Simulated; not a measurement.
AlRu (CsCl type, Pm-3m), DFT-PBEsol with PAW potentials, all energies at zero smearing, with the estimated change up to a 700 eV cutoff added, with one set of potentials and settings (totals compare only within such a set). Cell of 2 atoms (1 Ru, 1 Al): -6342.349 eV.

```
element                reference phase  E (eV/atom)
-------  -----------------------------  -----------
Ru       P6_3/mmc, 2 atoms in the cell   -5816.5470
Al          Fm-3m, 1 atoms in the cell    -524.5512
```

Formation energy per atom, worked out: (-6342.349 − 1×(-5816.5470) − 1×(-524.5512))/2 = -0.625 eV/atom (-60 kJ per mol of atoms), at 0 K, without zero-point energy or fitted corrections.

Measured, for comparison: ΔH_f (eV/atom) -0.64 [room temperature; 298 K; as given in Amanda Wang, Ryan Kingsbury, Matthew McDermott et al., Scientific Reports (2021), doi:10.1038/s41598-021-94550-5] against -0.63. The calculation is for a static lattice.

The PBEsol relaxation kept the symmetry of its start. The run is not spin-polarised. The references are the lowest solids computed at this level, not always the standard phases.

Potentials: the earlier of the program's two PAW sets. The files were generated under PBE; for other functionals the program regenerates the frozen cores, and for LDA and PBEsol the local potential too.
